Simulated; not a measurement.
**BH2O (doublet): wave-function methods side by side at distance O2–H4 = 1.536 Å, cc-pVDZ**

Aim: climb from Hartree-Fock through coupled cluster and multireference methods for BH2O (doublet) at one geometry and basis, and see what each rung misses.

Method: cc-pVDZ, core rule «outside noble gas», up to 2 orbitals frozen; program: unnamed code, Gaussian basis.

The runs, in order: UHF; CCSD(T) on ROHF; CCSD(T) on UHF; BCCD(T) on ROHF; CISD; CCSDT(Q) on ROHF; CCSDT(Q) on UHF; CASSCF and MRCISD+Q, 3 electrons in 3 orbitals; CASSCF and NEVPT2, 3 electrons in 3 orbitals; CASSCF and MRCISD+Q, 11 electrons in 10 orbitals; CASSCF and NEVPT2, 11 electrons in 10 orbitals.

39 further runs of the same task are left out: 12 for a known fault of the program, 3 for a mislabelled method, 19 that didn't finish, 5 set aside as unsound or not needed.

**1. The system**

The geometry derives from a PBE0/def2-TZVP stationary point (not a proven minimum). One bond is set to the value named and the two fragments are kept rigid.

4 atoms, charge 0, spin multiplicity 2.

Atoms are counted from 1 here; the program's logs count them from 0.

Bond lengths: B1–O2 1.333 Å, B1–H3 1.201 Å. Angles: O2–B1–H3 121.0°.

In the tables R marks a restricted open-shell determinant and U an unrestricted one; 'valence' is the active space of 11 electrons in 10 orbitals; 'pair' is the active space of 3 electrons in 3 orbitals; energies count from the table's Hartree-Fock row.

**2. UHF**

Input file in.yaml:

```yaml
crystal:
  periodic: [false, false, false]
  atoms:
    - {symbol: B, position_ang: [0.000000, -0.223539, 0.755032]}
    - {symbol: O, position_ang: [0.000000, 0.175621, -0.516856]}
    - {symbol: H, position_ang: [0.000000, 0.573862, 1.652679]}
    - {symbol: H, position_ang: [0.000000, -0.963916, -1.546784]}
basis:
  gaussian: {orbitals: cc-pVDZ}
magnetization: {spin_polarized: true, initial_magnetization: 1}
hamiltonian: {xc: hf}
output: {orbitals: {seedname: orbitals}}
```

Started as:

```bash
> dft run in.yaml --threads 1 --pin off --events-out ev --progress --plain --max-ram 2393MiB
```

What it wrote:

```text
Functional definition: HF
  name "HF"
  cite "Fock, Z. Phys. 61, 126 (1930) doi:10.1007/BF01340294"
  parent pbe
  exchange = exact_x
  correlation = 0
345 factors; integrals over basis functions are off by at most 1.1e-3 eV
mean field evaluation 1: about -2732.1426 eV, gradient 2.7e1 eV
mean field evaluation 2: about -2732.1445 eV, gradient 2.7e1 eV
mean field evaluation 4: about -2735.9090 eV, gradient 3.0e0 eV
mean field evaluation 8: about -2736.3582 eV, gradient 2.0e-1 eV
mean field evaluation 16: about -2735.6468 eV, gradient 1.2e1 eV
mean field evaluation 32: about -2732.6866 eV, gradient 4.5e0 eV
mean field evaluation 64: about -2735.9153 eV, gradient 3.0e0 eV
mean field evaluation 96: about -2736.3693 eV, gradient 1.2e-1 eV
mean field -2737.30537932 eV, -100.5941172778 hartree, gradient 4.6e-5 eV, S^2 1.207217; 5 other end points of the search recorded, 0 dependent functions left out
reference -2737.30537932 eV, -100.5941172778 hartree; 8, 7 occupied and 30, 31 virtual orbitals, 345 factors
Total energy: -2737.30537932 eV, -100.5941172778 hartree
```

Run time: 0.46 s. Hardware: 1 thread of Arm Neoverse V1, shared host.

From the report: ⟨S²⟩ of the determinant 1.207 (pure doublet: 0.75).

**3. CCSD(T) on ROHF**

Edit in.yaml of step 2 so:

```diff
@@ -9,4 +9,3 @@
   gaussian: {orbitals: cc-pVDZ}
-magnetization: {spin_polarized: true, initial_magnetization: 1}
-hamiltonian: {xc: hf}
-output: {orbitals: {seedname: orbitals}}
+magnetization: {spin_polarized: false, initial_magnetization: 1}
+correlation: {method: ccsd_t, electrons: outside_noble_gas}
```

Same command.

What it wrote (excerpt; [...] marks lines left out):

```text
Functional definition: HF
  name "HF"
  cite "Fock, Z. Phys. 61, 126 (1930) doi:10.1007/BF01340294"
  parent pbe
[...]
345 factors; integrals over basis functions are off by at most 1.1e-3 eV
[...]
mean field -2736.53302223 eV, -100.5657336782 hartree, gradient 2.0e-6 eV, S^2 0.750000; 5 other end points of the search recorded, 0 dependent functions left out
[...]
determinant -2736.53302223 eV, -100.5657336782 hartree, with singles and doubles -2744.84869217 eV, -100.8713289120 hartree
determinant -2736.38435475 eV, -100.5602702491 hartree, with singles and doubles -2744.81405333 eV, -100.8700559579 hartree
determinant -2736.23093320 eV, -100.5546321112 hartree, with singles and doubles -2744.92480085 eV, -100.8741258545 hartree
determinant -2733.46184366 eV, -100.4528699474 hartree, with singles and doubles -2741.71121681 eV, -100.7560288192 hartree
determinant -2736.53302223 eV, -100.5657336782 hartree, with singles and doubles -2744.90749921 eV, -100.8734900310 hartree
determinant -2736.38435475 eV, -100.5602702491 hartree, with singles and doubles -2744.88054227 eV, -100.8724993817 hartree
determinant -2736.23093320 eV, -100.5546321112 hartree, with singles and doubles -2744.92835339 eV, -100.8742564078 hartree
2 core orbitals not correlated: weight in the atoms' cores, before any rotation towards them, 1.000 or more for the frozen orbitals, at most 0.000 for the correlated occupied ones
reference -2736.23093320 eV, -100.5546321112 hartree; 6, 5 occupied and 30, 31 virtual orbitals, 345 factors
second order -8.12100243 eV of doubles, -0.16089399 eV of singles
cycle   1  -8.14216127 eV  change   -3.8e-2 eV  update   1.1e-1
[...]
cycle  15  -8.69741891 eV  change    1.6e-6 eV  update   3.8e-6
perturbative correction -0.34614617 eV, -0.0127206371 hartree
WARN: these amplitudes may be one of several solutions (largest doubles amplitude 0.11, level shift 0.82 eV)
Total energy: -2745.27449829 eV, -100.8869769981 hartree
```

It took 3.3 s on 1 thread of Arm Neoverse V1, shared host.

From the report: correlation -9.0436 eV; T1 0.044; largest double amplitude 0.11. The report flags that the cluster equations may have other roots.

**4. CCSD(T) on UHF**

Edit in.yaml of step 3 so:

```diff
@@ -9,3 +9,3 @@
   gaussian: {orbitals: cc-pVDZ}
-magnetization: {spin_polarized: false, initial_magnetization: 1}
+magnetization: {spin_polarized: true, initial_magnetization: 1}
 correlation: {method: ccsd_t, electrons: outside_noble_gas}
```

Launched as before.

What it wrote (excerpt; [...] marks lines left out):

```text
Functional definition: HF
  name "HF"
  cite "Fock, Z. Phys. 61, 126 (1930) doi:10.1007/BF01340294"
  parent pbe
[...]
345 factors; integrals over basis functions are off by at most 1.1e-3 eV
[...]
mean field -2737.30537932 eV, -100.5941172778 hartree, gradient 1.8e-6 eV, S^2 1.207216; 18 other end points of the search recorded, 0 dependent functions left out
determinant -2737.30537932 eV, -100.5941172778 hartree, with singles and doubles -2744.93436852 eV, -100.8744774598 hartree
determinant -2736.69798924 eV, -100.5717961042 hartree, with singles and doubles -2744.45934416 eV, -100.8570206364 hartree
determinant -2736.36978101 eV, -100.5597346742 hartree, with singles and doubles -2744.51472293 eV, -100.8590557689 hartree
determinant -2736.35826573 eV, -100.5593114952 hartree, with singles and doubles -2744.67295497 eV, -100.8648706888 hartree
[...]
determinant -2736.36978101 eV, -100.5597346742 hartree, with singles and doubles -2744.76461786 eV, -100.8682392380 hartree
determinant -2736.35826573 eV, -100.5593114952 hartree, with singles and doubles -2744.82043074 eV, -100.8702903237 hartree
determinant -2736.52137765 eV, -100.5653057477 hartree, with singles and doubles -2744.78522090 eV, -100.8689963857 hartree
2 core orbitals not correlated: weight in the atoms' cores, before any rotation towards them, 1.000 or more for the frozen orbitals, at most 0.000 for the correlated occupied ones
reference -2737.30537932 eV, -100.5941172778 hartree; 6, 5 occupied and 30, 31 virtual orbitals, 345 factors
second order -6.52582394 eV of doubles, -0.00000000 eV of singles
cycle   1  -7.66125045 eV  change    5.2e-6 eV  update   4.2e-6
[...]
cycle   3  -7.66124069 eV  change    3.5e-6 eV  update   1.7e-6
perturbative correction -0.28497670 eV, -0.0104727007 hartree
Total energy: -2745.25159671 eV, -100.8861353808 hartree
```

Run time: 6 s. Hardware: 1 thread of Arm Neoverse V1, shared host.

From the report: ⟨S²⟩ of the determinant 1.207 (pure doublet: 0.75); correlation -7.9462 eV; T1 0.071; largest double amplitude 0.07.

**5. BCCD(T) on ROHF**

Edit in.yaml of step 4 so:

```diff
@@ -9,3 +9,3 @@
   gaussian: {orbitals: cc-pVDZ}
-magnetization: {spin_polarized: true, initial_magnetization: 1}
-correlation: {method: ccsd_t, electrons: outside_noble_gas}
+magnetization: {spin_polarized: false, initial_magnetization: 1}
+correlation: {method: bccd_t, electrons: outside_noble_gas}
```

Launched as before.

What it wrote (excerpt; [...] marks lines left out):

```text
Functional definition: HF
  name "HF"
  cite "Fock, Z. Phys. 61, 126 (1930) doi:10.1007/BF01340294"
  parent pbe
[...]
345 factors; integrals over basis functions are off by at most 1.1e-3 eV
[...]
mean field -2736.53302223 eV, -100.5657336782 hartree, gradient 2.0e-6 eV, S^2 0.750000; 5 other end points of the search recorded, 0 dependent functions left out
[...]
determinant -2736.53302223 eV, -100.5657336782 hartree, with singles and doubles -2744.84869217 eV, -100.8713289120 hartree
determinant -2736.38435475 eV, -100.5602702491 hartree, with singles and doubles -2744.81405333 eV, -100.8700559579 hartree
determinant -2736.23093320 eV, -100.5546321112 hartree, with singles and doubles -2744.92480085 eV, -100.8741258545 hartree
determinant -2733.46184366 eV, -100.4528699474 hartree, with singles and doubles -2741.71121681 eV, -100.7560288192 hartree
determinant -2736.53302223 eV, -100.5657336782 hartree, with singles and doubles -2744.90749921 eV, -100.8734900310 hartree
determinant -2736.38435475 eV, -100.5602702491 hartree, with singles and doubles -2744.88054227 eV, -100.8724993817 hartree
determinant -2736.23093320 eV, -100.5546321112 hartree, with singles and doubles -2744.92835339 eV, -100.8742564078 hartree
2 core orbitals not correlated: weight in the atoms' cores, before any rotation towards them, 1.000 or more for the frozen orbitals, at most 0.000 for the correlated occupied ones
reference -2736.23093320 eV, -100.5546321112 hartree; 6, 5 occupied and 30, 31 virtual orbitals, 345 factors
second order -8.12100243 eV of doubles, -0.16089399 eV of singles
cycle   1  -8.65991428 eV  change    3.8e-2 eV  update   3.2e-2
[...]
cycle  15  -8.67260563 eV  change    7.4e-6 eV  update   5.5e-6
perturbative correction -0.36505511 eV, -0.0134155279 hartree
WARN: these amplitudes may be one of several solutions (largest doubles amplitude 0.08, level shift 0.82 eV)
Total energy: -2745.26859394 eV, -100.8867600176 hartree
```

It took 3.6 s on 1 thread of Arm Neoverse V1, shared host.

From the report: correlation -9.0377 eV; largest double amplitude 0.08. The report flags that the cluster equations may have other roots.

**6. CISD**

Edit in.yaml of step 5 so:

```diff
@@ -10,2 +10,2 @@
 magnetization: {spin_polarized: false, initial_magnetization: 1}
-correlation: {method: bccd_t, electrons: outside_noble_gas}
+correlation: {active_space: {ras: {orbitals: [5, 1, 30], electrons: 11, max_holes: 2, max_particles: 2}, fixed_orbitals: true}}
```

Launched as before.

What it wrote:

```text
Functional definition: HF
  name "HF"
  cite "Fock, Z. Phys. 61, 126 (1930) doi:10.1007/BF01340294"
  parent pbe
  exchange = exact_x
  correlation = 0
345 factors; integrals over basis functions are off by at most 1.1e-3 eV
mean field evaluation 1: about -2732.4746 eV, gradient 3.7e1 eV
mean field evaluation 2: about -2732.4765 eV, gradient 3.7e1 eV
mean field evaluation 4: about -2736.0849 eV, gradient 3.6e0 eV
mean field evaluation 8: about -2736.2969 eV, gradient 9.3e-1 eV
mean field evaluation 16: about -2736.3844 eV, gradient 2.9e-5 eV
mean field evaluation 32: about -2736.3845 eV, gradient 1.1e-1 eV
mean field -2736.53302223 eV, -100.5657336782 hartree, gradient 2.0e-6 eV, S^2 0.750000; 3 other end points of the search recorded, 0 dependent functions left out
reference -2736.53302223 eV, -100.5657336782 hartree; 8, 7 occupied and 30, 31 virtual orbitals, 345 factors
state -2744.09374233 eV, -100.8435850170 hartree
Total energy: -2744.09374233 eV, -100.8435850170 hartree
```

Run time: 1.4 s. Hardware: 1 thread of Arm Neoverse V1, shared host.

From the report: 31,235 determinants.

**7. CCSDT(Q) on ROHF**

Edit in.yaml of step 6 so:

```diff
@@ -10,2 +10,2 @@
 magnetization: {spin_polarized: false, initial_magnetization: 1}
-correlation: {active_space: {ras: {orbitals: [5, 1, 30], electrons: 11, max_holes: 2, max_particles: 2}, fixed_orbitals: true}}
+correlation: {method: ccsdt_q, electrons: outside_noble_gas}
```

The command is unchanged.

What it wrote (excerpt; [...] marks lines left out):

```text
Functional definition: HF
  name "HF"
  cite "Fock, Z. Phys. 61, 126 (1930) doi:10.1007/BF01340294"
  parent pbe
[...]
671 factors; integrals over basis functions are off by at most 1.4e-7 eV
[...]
mean field -2736.53306505 eV, -100.5657352518 hartree, gradient 2.0e-6 eV, S^2 0.750000; 5 other end points of the search recorded, 0 dependent functions left out
[...]
determinant -2736.53306505 eV, -100.5657352518 hartree, with singles and doubles -2744.84873593 eV, -100.8713305201 hartree
determinant -2736.38442456 eV, -100.5602728146 hartree, with singles and doubles -2744.81410563 eV, -100.8700578802 hartree
determinant -2736.23099178 eV, -100.5546342639 hartree, with singles and doubles -2744.92485087 eV, -100.8741276926 hartree
determinant -2733.46190353 eV, -100.4528721476 hartree, with singles and doubles -2741.71127490 eV, -100.7560309538 hartree
determinant -2736.53306505 eV, -100.5657352518 hartree, with singles and doubles -2744.90754740 eV, -100.8734918017 hartree
determinant -2736.38442456 eV, -100.5602728146 hartree, with singles and doubles -2744.88059067 eV, -100.8725011603 hartree
determinant -2736.23099178 eV, -100.5546342639 hartree, with singles and doubles -2744.92840225 eV, -100.8742582033 hartree
2 core orbitals not correlated: weight in the atoms' cores, before any rotation towards them, 1.000 or more for the frozen orbitals, at most 0.000 for the correlated occupied ones
reference -2736.23099178 eV, -100.5546342639 hartree; 6, 5 occupied and 30, 31 virtual orbitals, 671 factors
second order -8.12101657 eV of doubles, -0.16089427 eV of singles
cycle   1  -8.14215391 eV  change   -3.8e-2 eV  update   1.2e-1
[...]
cycle  22  -9.07526288 eV  change    2.3e-7 eV  update   9.3e-7
perturbative correction -0.03907696 eV, -0.0014360519 hartree
WARN: these amplitudes may be one of several solutions (largest doubles amplitude 0.14, level shift 0.82 eV)
Total energy: -2745.34533162 eV, -100.8895800752 hartree
```

Wall time 28 s (1 thread of Arm Neoverse V1, shared host); peak memory 0.41 GiB.

From the report: correlation -9.1143 eV; T1 0.039; largest double amplitude 0.14. The report flags that the cluster equations may have other roots.

**8. CCSDT(Q) on UHF**

Edit in.yaml of step 7 so:

```diff
@@ -9,3 +9,3 @@
   gaussian: {orbitals: cc-pVDZ}
-magnetization: {spin_polarized: false, initial_magnetization: 1}
+magnetization: {spin_polarized: true, initial_magnetization: 1}
 correlation: {method: ccsdt_q, electrons: outside_noble_gas}
```

Same command.

What it wrote (excerpt; [...] marks lines left out):

```text
Functional definition: HF
  name "HF"
  cite "Fock, Z. Phys. 61, 126 (1930) doi:10.1007/BF01340294"
  parent pbe
[...]
671 factors; integrals over basis functions are off by at most 1.4e-7 eV
[...]
mean field -2737.30543665 eV, -100.5941193848 hartree, gradient 1.8e-6 eV, S^2 1.207217; 18 other end points of the search recorded, 0 dependent functions left out
determinant -2737.30543665 eV, -100.5941193848 hartree, with singles and doubles -2744.93441615 eV, -100.8744792101 hartree
determinant -2736.69803787 eV, -100.5717978913 hartree, with singles and doubles -2744.45938206 eV, -100.8570220294 hartree
determinant -2736.36985319 eV, -100.5597373267 hartree, with singles and doubles -2744.51478322 eV, -100.8590579844 hartree
determinant -2736.35833821 eV, -100.5593141591 hartree, with singles and doubles -2744.67301064 eV, -100.8648727347 hartree
[...]
determinant -2736.36985319 eV, -100.5597373267 hartree, with singles and doubles -2744.76466997 eV, -100.8682411529 hartree
determinant -2736.35833821 eV, -100.5593141591 hartree, with singles and doubles -2744.82048188 eV, -100.8702922030 hartree
determinant -2736.52141999 eV, -100.5653073039 hartree, with singles and doubles -2744.78526409 eV, -100.8689979731 hartree
2 core orbitals not correlated: weight in the atoms' cores, before any rotation towards them, 1.000 or more for the frozen orbitals, at most 0.000 for the correlated occupied ones
reference -2737.30543665 eV, -100.5941193848 hartree; 6, 5 occupied and 30, 31 virtual orbitals, 671 factors
second order -6.52583859 eV of doubles, -0.00000000 eV of singles
cycle   1  -6.78805467 eV  change   -2.6e-1 eV  update   1.2e-1
[...]
cycle  28  -8.00540058 eV  change   -2.8e-7 eV  update   2.8e-7
perturbative correction -0.04601623 eV, -0.0016910651 hartree
Total energy: -2745.35685346 eV, -100.8900034951 hartree
```

Run time: 31 s. Hardware: 1 thread of Arm Neoverse V1, shared host; peak memory 0.33 GiB.

From the report: ⟨S²⟩ of the determinant 1.207 (pure doublet: 0.75); correlation -8.0514 eV; T1 0.079; largest double amplitude 0.10.

**9. CASSCF and MRCISD+Q, 3 electrons in 3 orbitals**

Edit in.yaml of step 8 so:

```diff
@@ -9,3 +9,3 @@
   gaussian: {orbitals: cc-pVDZ}
-magnetization: {spin_polarized: true, initial_magnetization: 1}
-correlation: {method: ccsdt_q, electrons: outside_noble_gas}
+magnetization: {spin_polarized: false, initial_magnetization: 1}
+correlation: {method: fic_mrcisd_q, electrons: outside_noble_gas, active_space: {window: {electrons: 3, orbitals: 3}}}
```

The command is unchanged.

What it wrote (excerpt; [...] marks lines left out):

```text
Functional definition: HF
  name "HF"
  cite "Fock, Z. Phys. 61, 126 (1930) doi:10.1007/BF01340294"
  parent pbe
[...]
345 factors; integrals over basis functions are off by at most 1.1e-3 eV
[...]
mean field -2736.53302223 eV, -100.5657336782 hartree, gradient 2.0e-6 eV, S^2 0.750000; 3 other end points of the search recorded, 0 dependent functions left out
reference -2736.53302223 eV, -100.5657336782 hartree; 8, 7 occupied and 30, 31 virtual orbitals, 345 factors
state -2738.05125617 eV, -100.6215277464 hartree
contracted CI cycle   1: correlation 0.00000000 eV, 0.0000000000 hartree, residual 2.61e1 eV
contracted CI cycle   2: correlation -6.12616206 eV, -0.2251323032 hartree, residual 4.28e0 eV
contracted CI cycle   3: correlation -6.37612778 eV, -0.2343183742 hartree, residual 1.27e0 eV
contracted CI cycle   4: correlation -6.39995354 eV, -0.2351939547 hartree, residual 3.66e-1 eV
contracted CI cycle   5: correlation -6.40264670 eV, -0.2352929265 hartree, residual 1.54e-1 eV
contracted CI cycle   6: correlation -6.40300110 eV, -0.2353059504 hartree, residual 5.12e-2 eV
contracted CI cycle   7: correlation -6.40304478 eV, -0.2353075555 hartree, residual 1.86e-2 eV
contracted CI cycle   8: correlation -6.40305060 eV, -0.2353077694 hartree, residual 6.86e-3 eV
contracted CI cycle   9: correlation -6.40305150 eV, -0.2353078025 hartree, residual 2.84e-3 eV
contracted CI cycle  10: correlation -6.40305164 eV, -0.2353078074 hartree, residual 9.59e-4 eV
state -2738.05125617 eV, -100.6215277464 hartree; corrected -2744.98714621 eV, -100.8764170041 hartree
Total energy: -2744.98714621 eV, -100.8764170041 hartree
```

Run time: 0.72 s. Hardware: 1 thread of Arm Neoverse V1, shared host.

From the report: 9 determinants; active occupations 1.84, 1.00, 0.16.

**10. CASSCF and NEVPT2, 3 electrons in 3 orbitals**

Edit in.yaml of step 9 so:

```diff
@@ -10,2 +10,2 @@
 magnetization: {spin_polarized: false, initial_magnetization: 1}
-correlation: {method: fic_mrcisd_q, electrons: outside_noble_gas, active_space: {window: {electrons: 3, orbitals: 3}}}
+correlation: {method: sc_nevpt2, electrons: outside_noble_gas, active_space: {window: {electrons: 3, orbitals: 3}}}
```

Same command.

What it wrote:

```text
Functional definition: HF
  name "HF"
  cite "Fock, Z. Phys. 61, 126 (1930) doi:10.1007/BF01340294"
  parent pbe
  exchange = exact_x
  correlation = 0
345 factors; integrals over basis functions are off by at most 1.1e-3 eV
mean field evaluation 1: about -2732.4746 eV, gradient 3.7e1 eV
mean field evaluation 2: about -2732.4765 eV, gradient 3.7e1 eV
mean field evaluation 4: about -2736.0849 eV, gradient 3.6e0 eV
mean field evaluation 8: about -2736.2969 eV, gradient 9.3e-1 eV
mean field evaluation 16: about -2736.3844 eV, gradient 2.9e-5 eV
mean field evaluation 32: about -2736.3845 eV, gradient 1.1e-1 eV
mean field -2736.53302223 eV, -100.5657336782 hartree, gradient 2.0e-6 eV, S^2 0.750000; 3 other end points of the search recorded, 0 dependent functions left out
reference -2736.53302223 eV, -100.5657336782 hartree; 8, 7 occupied and 30, 31 virtual orbitals, 345 factors
state -2738.05125617 eV, -100.6215277464 hartree
state -2738.05125617 eV, -100.6215277464 hartree; corrected -2744.38313456 eV, -100.8542199854 hartree
Total energy: -2744.38313456 eV, -100.8542199854 hartree
```

Wall time 0.51 s (1 thread of Arm Neoverse V1, shared host).

From the report: 9 determinants; active occupations 1.84, 1.00, 0.16.

(Continued in part 2 of 2.)
